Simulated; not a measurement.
**CH₃ (doublet): one geometry, many settings at distance C1–H3 = 0.879 Å**

What do other methods and options give for CH₃ (doublet) at this geometry, and how long do they take?

The runs use an electronic-structure code, Gaussian basis; the settings change from run to run.

14 further runs of the same task are left out: 11 that didn't finish, 3 set aside as unsound or not needed.

## Step 1: The system

The geometry derives from a PBE0/def2-TZVP stationary point (not a proven minimum). One bond is set to the value named and the two fragments are kept rigid.

4 atoms, charge 0, spin multiplicity 2.

Atoms are counted from 1 here; the program's logs count them from 0.

Bond lengths: C1–H2 1.080 Å, C1–H3 0.879 Å, C1–H4 1.080 Å. Angles: H2–C1–H3 120.0°, H2–C1–H4 120.0°, H3–C1–H4 120.0°.

## Step 2: MP2 on ROHF/6-31++G**

Contents of in.yaml:

```yaml
crystal:
  periodic: [false, false, false]
  atoms:
    - {symbol: C, position_ang: [-0.006889, 0.011583, -0.000034]}
    - {symbol: H, position_ang: [1.073041, 0.025609, -0.000355]}
    - {symbol: H, position_ang: [-0.456239, 0.767043, -0.002259]}
    - {symbol: H, position_ang: [-0.534707, -0.930674, 0.003021]}
basis:
  gaussian: {orbitals: "6-31++G**"}
magnetization: {spin_polarized: false, initial_magnetization: 1}
correlation: {method: mp2, electrons: outside_noble_gas}
accuracy: high
```

Started as:

```
$ dft run in.yaml --threads 1 --pin off --events-out ev --progress --plain --max-ram 2393MiB
```

The program printed:

```text
Functional definition: HF
  name "HF"
  cite "Fock, Z. Phys. 61, 126 (1930) doi:10.1007/BF01340294"
  parent pbe
  exchange = exact_x
  correlation = 0
746 factors; integrals over basis functions are off by at most 3.0e-9 eV
mean field evaluation 1: about -1074.6250 eV, gradient 1.8e1 eV
mean field evaluation 2: about -1074.6263 eV, gradient 1.8e1 eV
mean field evaluation 4: about -1075.4612 eV, gradient 1.4e0 eV
mean field evaluation 8: about -1075.4688 eV, gradient 4.6e-4 eV
mean field -1075.46878811 eV, -39.5227489842 hartree, gradient 8.6e-9 eV, S^2 0.750000; 0 other end points of the search recorded, 0 dependent functions left out
mean field evaluation 16: about -1075.4827 eV, gradient 3.8e0 eV
1 core orbitals not correlated: weight in the atoms' cores, before any rotation towards them, 1.000 or more for the frozen orbitals, at most 0.000 for the correlated occupied ones
reference -1075.46878811 eV, -39.5227489842 hartree; 4, 3 occupied and 32, 33 virtual orbitals, 746 factors
second order -3.55223959 eV of doubles, -0.06089155 eV of singles
Total energy: -1079.08191925 eV, -39.6555291043 hartree
```

It took 0.24 s on 1 thread of Arm Neoverse V1, shared host.

## Step 3: NEVPT4(SD)(1,3)/6-31G

Changes to in.yaml since step 2:

```diff
@@ -8,5 +8,4 @@
 basis:
-  gaussian: {orbitals: "6-31++G**"}
+  gaussian: {orbitals: 6-31G}
 magnetization: {spin_polarized: false, initial_magnetization: 1}
-correlation: {method: mp2, electrons: outside_noble_gas}
-accuracy: high
+correlation: {method: fic_nevpt4_sd, electrons: valence, active_space: {window: {electrons: 1, orbitals: 3}, states: [{multiplicity: 2, weights: [1, 1, 0.5]}], root: 2}}
```

Launched as before.

The program printed:

```text
Functional definition: HF
  name "HF"
  cite "Fock, Z. Phys. 61, 126 (1930) doi:10.1007/BF01340294"
  parent pbe
  exchange = exact_x
  correlation = 0
335 factors; integrals over basis functions are off by at most 2.3e-7 eV
mean field evaluation 1: about -1074.5171 eV, gradient 1.3e1 eV
mean field evaluation 2: about -1074.5143 eV, gradient 1.3e1 eV
mean field evaluation 4: about -1074.9428 eV, gradient 8.9e-1 eV
mean field evaluation 8: about -1074.9450 eV, gradient 4.0e-7 eV
mean field -1074.94495990 eV, -39.5034986526 hartree, gradient 1.7e-6 eV, S^2 0.750000; 0 other end points of the search recorded, 0 dependent functions left out
reference -1074.94495990 eV, -39.5034986526 hartree; 5, 4 occupied and 10, 11 virtual orbitals, 335 factors
state -1074.75602636 eV, -39.4965554730 hartree
state -1066.37091867 eV, -39.1884084490 hartree
state -1065.19131056 eV, -39.1450586505 hartree
state -1074.75602636 eV, -39.4965554730 hartree; corrected -1077.41017719 eV, -39.5940937167 hartree
state -1066.37091867 eV, -39.1884084490 hartree; corrected -1068.94508196 eV, -39.2830072052 hartree
state -1065.19131056 eV, -39.1450586505 hartree; corrected -1067.62227379 eV, -39.2343949015 hartree
Total energy: -1067.62227379 eV, -39.2343949015 hartree
```

Run time: 0.36 s. Hardware: 1 thread of Arm Neoverse V1, shared host.

From the report: 1 determinant; active occupations (of the averaged states) 0.40, 0.40, 0.20.

## Step 4: CASCI(3,6)/6-31G*

Contents of in.yaml:

```yaml
crystal:
  periodic: [false, false, false]
  atoms:
    - {symbol: C, position_ang: [-0.006889, 0.011583, -0.000034]}
    - {symbol: H, position_ang: [1.073041, 0.025609, -0.000355]}
    - {symbol: H, position_ang: [-0.456239, 0.767043, -0.002259]}
    - {symbol: H, position_ang: [-0.534707, -0.930674, 0.003021]}
basis:
  gaussian: {orbitals: "6-31G*", fitting: {mean_field: def2-universal-jkfit}}
magnetization: {spin_polarized: false, initial_magnetization: 1}
correlation: {active_space: {window: {electrons: 3, orbitals: 6}, fixed_orbitals: true}}
```

Same command.

The program printed:

```text
Functional definition: HF
  name "HF"
  cite "Fock, Z. Phys. 61, 126 (1930) doi:10.1007/BF01340294"
  parent pbe
  exchange = exact_x
  correlation = 0
129 factors; integrals over basis functions are off by at most 6.2e-2 eV
mean field evaluation 1: about -1074.7493 eV, gradient 1.4e1 eV
mean field evaluation 2: about -1075.2054 eV, gradient 3.2e0 eV
mean field evaluation 4: about -1075.2407 eV, gradient 8.5e-2 eV
mean field -1075.24072792 eV, -39.5143679266 hartree, gradient 2.3e-6 eV, S^2 0.750000; 0 other end points of the search recorded, 0 dependent functions left out
reference -1075.24072792 eV, -39.5143679266 hartree; 5, 4 occupied and 16, 17 virtual orbitals, 129 factors
state -1075.33784158 eV, -39.5179367877 hartree
Total energy: -1075.33784158 eV, -39.5179367877 hartree
```

It took 0.06 s on 1 thread of Arm Neoverse V1, shared host.

From the report: 17 determinants; active occupations 1.99, 1.00, 0.00, 0.00, 0.00, 0.00.

## Step 5: NEVPT4(SD)(3,2)/6-31G

Changes to in.yaml since step 4:

```diff
@@ -8,4 +8,4 @@
 basis:
-  gaussian: {orbitals: "6-31G*", fitting: {mean_field: def2-universal-jkfit}}
+  gaussian: {orbitals: 6-31G}
 magnetization: {spin_polarized: false, initial_magnetization: 1}
-correlation: {active_space: {window: {electrons: 3, orbitals: 6}, fixed_orbitals: true}}
+correlation: {method: fic_nevpt4_sd, electrons: valence, active_space: {window: {electrons: 3, orbitals: 2}}}
```

The command is unchanged.

The program printed:

```text
Functional definition: HF
  name "HF"
  cite "Fock, Z. Phys. 61, 126 (1930) doi:10.1007/BF01340294"
  parent pbe
  exchange = exact_x
  correlation = 0
223 factors; integrals over basis functions are off by at most 2.8e-4 eV
mean field evaluation 1: about -1074.5171 eV, gradient 1.3e1 eV
mean field evaluation 2: about -1074.5143 eV, gradient 1.3e1 eV
mean field evaluation 4: about -1074.9428 eV, gradient 8.9e-1 eV
mean field evaluation 8: about -1074.9450 eV, gradient 3.7e-7 eV
mean field -1074.94498690 eV, -39.5034996446 hartree, gradient 1.6e-6 eV, S^2 0.750000; 0 other end points of the search recorded, 0 dependent functions left out
reference -1074.94498690 eV, -39.5034996446 hartree; 5, 4 occupied and 10, 11 virtual orbitals, 223 factors
state -1074.94498690 eV, -39.5034996446 hartree
state -1074.94498690 eV, -39.5034996446 hartree; corrected -1077.40307426 eV, -39.5938326890 hartree
WARN: 1 active orbitals are nearly empty or full. The corrections depend on them more than the energy does, and are more stable in an active space without them
Total energy: -1077.40307426 eV, -39.5938326890 hartree
```

Wall time 0.21 s (1 thread of Arm Neoverse V1, shared host).

From the report: 1 determinant; active occupations 2.00, 1.00. The report marks this result as in doubt.

## Step 6: NEVPT4(SD)(3,2)/6-31G*

Changes to in.yaml since step 5:

```diff
@@ -8,4 +8,4 @@
 basis:
-  gaussian: {orbitals: 6-31G}
+  gaussian: {orbitals: "6-31G*"}
 magnetization: {spin_polarized: false, initial_magnetization: 1}
-correlation: {method: fic_nevpt4_sd, electrons: valence, active_space: {window: {electrons: 3, orbitals: 2}}}
+correlation: {method: fic_nevpt4_sd, electrons: valence, active_space: {window: {electrons: 3, orbitals: 2}, states: [{multiplicity: 2, weights: [1, 1]}], root: 0}}
```

Launched as before.

The program printed:

```text
Functional definition: HF
  name "HF"
  cite "Fock, Z. Phys. 61, 126 (1930) doi:10.1007/BF01340294"
  parent pbe
  exchange = exact_x
  correlation = 0
390 factors; integrals over basis functions are off by at most 2.0e-7 eV
mean field evaluation 1: about -1074.7493 eV, gradient 1.4e1 eV
mean field evaluation 2: about -1074.7494 eV, gradient 1.4e1 eV
mean field evaluation 4: about -1075.2374 eV, gradient 1.0e0 eV
mean field evaluation 8: about -1075.2403 eV, gradient 8.9e-7 eV
mean field -1075.24033982 eV, -39.5143536643 hartree, gradient 1.1e-6 eV, S^2 0.750000; 0 other end points of the search recorded, 0 dependent functions left out
reference -1075.24033982 eV, -39.5143536643 hartree; 5, 4 occupied and 16, 17 virtual orbitals, 390 factors
state -1075.19034346 eV, -39.5125163320 hartree
state -1067.34287126 eV, -39.2241270478 hartree
state -1075.19034346 eV, -39.5125163320 hartree; corrected -1078.82153809 eV, -39.6459602732 hartree
state -1067.34287126 eV, -39.2241270478 hartree; corrected -1071.28991636 eV, -39.3691782800 hartree
Total energy: -1078.82153809 eV, -39.6459602732 hartree
```

It took 0.24 s on 1 thread of Arm Neoverse V1, shared host.

From the report: 1 determinant; active occupations (of the averaged states) 1.50, 1.50.

## Step 7: CCSD(T)/6-31G

Contents of in.yaml:

```yaml
crystal:
  periodic: [false, false, false]
  atoms:
    - {symbol: C, position_ang: [-0.006889, 0.011583, -0.000034]}
    - {symbol: H, position_ang: [1.073041, 0.025609, -0.000355]}
    - {symbol: H, position_ang: [-0.456239, 0.767043, -0.002259]}
    - {symbol: H, position_ang: [-0.534707, -0.930674, 0.003021]}
basis:
  gaussian: {orbitals: 6-31G}
magnetization: {spin_polarized: true, initial_magnetization: 1}
hamiltonian: {xc: {name: PBE0}, pseudopotentials: {relativity: none}}
correlation: {method: ccsd_t, electrons: valence, diis_vectors: 2}
```

The command is unchanged.

The program printed:

```text
Functional definition: PBE0
  name "PBE0"
  cite "Adamo & Barone, J. Chem. Phys. 110, 6158 (1999) doi:10.1063/1.478522"
  cite "Perdew, Burke & Ernzerhof, Phys. Rev. Lett. 77, 3865 (1996) doi:10.1103/PhysRevLett.77.3865"
  parent pbe
  parameter a = 0.25
  parameter kappa = 0.804
  parameter beta = 0.06672455060314922
  exchange = (1 - a)*pbe_x(kappa = kappa, mu = beta*pi^2/3) + a*exact_x
  correlation = pbe_c(beta = beta)
223 factors; integrals over basis functions are off by at most 2.8e-4 eV
mean field evaluation 1: about -1079.3019 eV, gradient 1.9e1 eV
mean field evaluation 2: about -1079.2926 eV, gradient 1.9e1 eV
mean field evaluation 4: about -1081.1169 eV, gradient 3.0e-1 eV
mean field evaluation 8: about -1081.1179 eV, gradient 1.8e-3 eV
mean field -1081.11786607 eV, -39.7303487702 hartree, gradient 4.0e-6 eV, S^2 0.753400; 0 other end points of the search recorded, 0 dependent functions left out
1 core orbitals not correlated: weight in the atoms' cores, before any rotation towards them, 1.000 or more for the frozen orbitals, at most 0.000 for the correlated occupied ones
reference -1074.98439658 eV, -39.5049479239 hartree; 4, 3 occupied and 10, 11 virtual orbitals, 223 factors
second order -1.97104009 eV of doubles, -0.02462920 eV of singles
cycle   1  -2.31095135 eV  change   -3.2e-1 eV  update   3.5e-2
cycle   2  -2.42979859 eV  change   -1.2e-1 eV  update   1.4e-2
cycle   3  -2.44098005 eV  change   -1.1e-2 eV  update   4.7e-3
cycle   4  -2.44204990 eV  change   -1.1e-3 eV  update   1.7e-3
cycle   5  -2.44233834 eV  change   -2.9e-4 eV  update   5.2e-4
cycle   6  -2.44253362 eV  change   -2.0e-4 eV  update   1.1e-4
cycle   7  -2.44263173 eV  change   -9.8e-5 eV  update   4.1e-5
cycle   8  -2.44266044 eV  change   -2.9e-5 eV  update   1.5e-5
cycle   9  -2.44267052 eV  change   -1.0e-5 eV  update   6.8e-6
cycle  10  -2.44267487 eV  change   -4.3e-6 eV  update   3.3e-6
perturbative correction -0.02552729 eV, -0.0009381108 hartree
Total energy: -1077.45259875 eV, -39.5956526804 hartree
```

Wall time 0.45 s (1 thread of Arm Neoverse V1, shared host).

From the report: ⟨S²⟩ of the determinant 0.753 (pure doublet: 0.75); correlation -2.4682 eV; T1 0.007; largest double amplitude 0.04. The orbitals are Kohn-Sham ones, so correlation energy and T1 don't compare with those on Hartree-Fock orbitals.

## Step 8: CASSCF(3,5)/def2-SVP

Contents of in.yaml:

```yaml
crystal:
  periodic: [false, false, false]
  atoms:
    - {symbol: C, position_ang: [-0.006889, 0.011583, -0.000034]}
    - {symbol: H, position_ang: [1.073041, 0.025609, -0.000355]}
    - {symbol: H, position_ang: [-0.456239, 0.767043, -0.002259]}
    - {symbol: H, position_ang: [-0.534707, -0.930674, 0.003021]}
basis:
  gaussian: {orbitals: def2-SVP}
magnetization: {spin_polarized: false, initial_magnetization: 1}
correlation: {active_space: {window: {electrons: 3, orbitals: 5}, states: [{multiplicity: 2, weights: [0.5, 1, 0.5]}], root: 2}}
scf: {lower_state_search: full}
output: {forces: true}
```

The command is unchanged.

The program printed:

```text
Functional definition: HF
  name "HF"
  cite "Fock, Z. Phys. 61, 126 (1930) doi:10.1007/BF01340294"
  parent pbe
  exchange = exact_x
  correlation = 0
518 factors; integrals over basis functions are off by at most 2.3e-7 eV
mean field evaluation 1: about -1073.8766 eV, gradient 1.4e1 eV
mean field evaluation 2: about -1073.8767 eV, gradient 1.4e1 eV
mean field evaluation 4: about -1074.4491 eV, gradient 1.1e0 eV
mean field evaluation 8: about -1074.4529 eV, gradient 1.0e-6 eV
mean field evaluation 16: about -1074.4267 eV, gradient 2.3e0 eV
mean field evaluation 32: about -1074.4529 eV, gradient 2.5e-6 eV
mean field -1074.45291625 eV, -39.4854163819 hartree, gradient 6.6e-6 eV, S^2 0.750000; 3 other end points of the search recorded, 0 dependent functions left out
reference -1074.45291625 eV, -39.4854163819 hartree; 5, 4 occupied and 24, 25 virtual orbitals, 518 factors
state -1074.82345133 eV, -39.4990332950 hartree
state -1067.40962267 eV, -39.2265801169 hartree
state -1066.69349063 eV, -39.2002627498 hartree
the calculation of the forces begins
WARN: the results are in doubt because the forces break the atoms' symmetry
Total energy: -1066.69349063 eV, -39.2002627498 hartree
Atom 0 at    -0.006889     0.011583    -0.000034 Å, force     0.875890   -10.864911     0.033436 eV/Å
Atom 1 at     1.073041     0.025609    -0.000355 Å, force     3.256712    -0.571845     0.000935 eV/Å
Atom 2 at    -0.456239     0.767043    -0.002259 Å, force    -5.607109    13.692742    -0.040981 eV/Å
Atom 3 at    -0.534707    -0.930674     0.003021 Å, force     1.474508    -2.255986     0.006610 eV/Å
Dipole moment:     0.350555     0.053696    -0.000256 e Å
In doubt: the forces break the atoms' symmetry
```

It took 1 s on 1 thread of Arm Neoverse V1, shared host.

From the report: 50 determinants; active occupations (of the averaged states) 1.69, 0.82, 0.47, 0.02, 0.00. Mind the lines of doubt at the end of the log.

## Step 9: CCSD on UHF/def2-TZVP

Contents of in.yaml:

```yaml
crystal:
  periodic: [false, false, false]
  atoms:
    - {symbol: C, position_ang: [-0.006889, 0.011583, -0.000034]}
    - {symbol: H, position_ang: [1.073041, 0.025609, -0.000355]}
    - {symbol: H, position_ang: [-0.456239, 0.767043, -0.002259]}
    - {symbol: H, position_ang: [-0.534707, -0.930674, 0.003021]}
basis:
  gaussian: {orbitals: def2-TZVP}
magnetization: {spin_polarized: true, initial_magnetization: 1}
correlation: {method: ccsd, electrons: all}
```

The command is unchanged.

The program printed:

```text
Functional definition: HF
  name "HF"
  cite "Fock, Z. Phys. 61, 126 (1930) doi:10.1007/BF01340294"
  parent pbe
  exchange = exact_x
  correlation = 0
346 factors; integrals over basis functions are off by at most 1.4e-3 eV
mean field evaluation 1: about -1075.0445 eV, gradient 1.3e1 eV
mean field evaluation 2: about -1075.0449 eV, gradient 1.3e1 eV
mean field evaluation 4: about -1075.8985 eV, gradient 1.1e0 eV
mean field evaluation 8: about -1075.9091 eV, gradient 1.2e-3 eV
mean field evaluation 16: about -1075.9091 eV, gradient 9.2e-7 eV
mean field -1075.90910629 eV, -39.5389303787 hartree, gradient 9.2e-7 eV, S^2 0.759899; 0 other end points of the search recorded, 0 dependent functions left out
reference -1075.90910629 eV, -39.5389303787 hartree; 5, 4 occupied and 44, 45 virtual orbitals, 346 factors
second order -4.52403964 eV of doubles, -0.00000000 eV of singles
cycle   1  -4.98064109 eV  change   -4.6e-1 eV  update   3.8e-2
cycle   2  -5.11300279 eV  change   -1.3e-1 eV  update   1.3e-2
cycle   3  -5.12308699 eV  change   -1.0e-2 eV  update   4.1e-3
cycle   4  -5.12305988 eV  change    2.7e-5 eV  update   1.5e-3
cycle   5  -5.12328269 eV  change   -2.2e-4 eV  update   4.8e-4
cycle   6  -5.12339124 eV  change   -1.1e-4 eV  update   1.2e-4
cycle   7  -5.12339269 eV  change   -1.5e-6 eV  update   3.3e-5
cycle   8  -5.12338969 eV  change    3.0e-6 eV  update   9.4e-6
Total energy: -1081.03249598 eV, -39.7272114769 hartree
```

Run time: 0.63 s. Hardware: 1 thread of Arm Neoverse V1, shared host.

From the report: ⟨S²⟩ of the determinant 0.760 (pure doublet: 0.75); correlation -5.1234 eV; T1 0.007; largest double amplitude 0.04.

## Step 10: CCSD(T)/STO-3G

Changes to in.yaml since step 9:

```diff
@@ -8,4 +8,5 @@
 basis:
-  gaussian: {orbitals: def2-TZVP}
+  gaussian: {orbitals: STO-3G}
 magnetization: {spin_polarized: true, initial_magnetization: 1}
-correlation: {method: ccsd, electrons: all}
+hamiltonian: {xc: {name: r2SCAN}}
+correlation: {method: ccsd_t, electrons: outside_noble_gas}
```

The command is unchanged.

The program printed:

```text
Functional definition: r2SCAN
  name "r2SCAN"
  cite "Furness, Kaplan, Ning, Perdew & Sun, J. Phys. Chem. Lett. 11, 8208 (2020) doi:10.1021/acs.jpclett.0c02405"
  cite "Furness, Kaplan, Ning, Perdew & Sun, J. Phys. Chem. Lett. 11, 9248 (2020) doi:10.1021/acs.jpclett.0c03077"
  parent r2scan
  parameter k0 = 0.174
  parameter k1 = 0.065
  parameter a1 = 4.9479
  exchange = r2scan_x(k0 = k0, k1 = k1, a1 = a1)
  correlation = r2scan_c
100 factors; integrals over basis functions are off by at most 1.4e-5 eV
mean field evaluation 1: about -1068.4910 eV, gradient 2.9e0 eV
mean field evaluation 2: about -1068.4642 eV, gradient 2.9e0 eV
mean field evaluation 4: about -1068.5307 eV, gradient 3.8e-1 eV
mean field evaluation 8: about -1068.5321 eV, gradient 3.7e-4 eV
mean field -1068.53212661 eV, -39.2678313759 hartree, gradient 2.9e-6 eV, S^2 0.755405; 0 other end points of the search recorded, 0 dependent functions left out
1 core orbitals not correlated: weight in the atoms' cores, before any rotation towards them, 1.000 or more for the frozen orbitals, at most 0.000 for the correlated occupied ones
reference -1061.93857206 eV, -39.0255227153 hartree; 4, 3 occupied and 3, 4 virtual orbitals, 100 factors
second order -0.94121345 eV of doubles, -0.01184795 eV of singles
cycle   1  -1.24312556 eV  change   -2.9e-1 eV  update   3.8e-2
cycle   2  -1.40113489 eV  change   -1.6e-1 eV  update   1.6e-2
cycle   3  -1.41435793 eV  change   -1.3e-2 eV  update   5.0e-3
cycle   4  -1.41681019 eV  change   -2.5e-3 eV  update   1.2e-3
cycle   5  -1.41643251 eV  change    3.8e-4 eV  update   2.0e-4
cycle   6  -1.41662537 eV  change   -1.9e-4 eV  update   4.1e-5
cycle   7  -1.41657988 eV  change    4.5e-5 eV  update   9.8e-6
cycle   8  -1.41658707 eV  change   -7.2e-6 eV  update   2.1e-6
perturbative correction -0.00257926 eV, -0.0000947860 hartree
Total energy: -1063.35773839 eV, -39.0776761160 hartree
```

It took 0.81 s on 1 thread of Arm Neoverse V1, shared host.

From the report: ⟨S²⟩ of the determinant 0.755 (pure doublet: 0.75); correlation -1.4192 eV; T1 0.005; largest double amplitude 0.07. The orbitals are Kohn-Sham ones, so correlation energy and T1 don't compare with those on Hartree-Fock orbitals.

## Step 11: The runs in one table

 † marks a result that the program doubts.

| level | correlated | functions | energy (eV) | time |
| --- | --- | --- | --- | --- |
| MP2 on ROHF/6-31++G** | outside noble gas | 37 | -1079.0819 | 0.24 s |
| NEVPT4(SD)(1,3)/6-31G (excited root 2 of an average) | valence | 15 | -1067.6223 | 0.36 s |
| CASCI(3,6)/6-31G* |  | 21 | -1075.3378 | 0.06 s |
| NEVPT4(SD)(3,2)/6-31G † | valence | 15 | -1077.4031 | 0.21 s |
| NEVPT4(SD)(3,2)/6-31G* (lowest root of an average) | valence | 21 | -1078.8215 | 0.24 s |
| CCSD(T)/6-31G (on PBE0 orbitals) | valence | 15 | -1077.4526 | 0.45 s |
| CASSCF(3,5)/def2-SVP (excited root 2 of an average) † |  | 29 | -1066.6935 | 1 s |
| CCSD on UHF/def2-TZVP | all | 49 | -1081.0325 | 0.63 s |
| CCSD(T)/STO-3G (on r2SCAN orbitals) | outside noble gas | 8 | -1063.3577 | 0.81 s |

## Step 12: What came out

| quantity | value |
| --- | --- |
| runs | 9 |
| quickest | CASCI(3,6)/6-31G*, 0.06 s |
| slowest | CASSCF(3,5)/def2-SVP (excited root 2 of an average) †, 1 s |

**Reading.** Total energies in different bases, with other cores or another treatment of relativity can't be set against each other. CASSCF(3,5)/def2-SVP (excited root 2 of an average) † took 17 times as long as CASCI(3,6)/6-31G*; the jobs differ in more than the method.
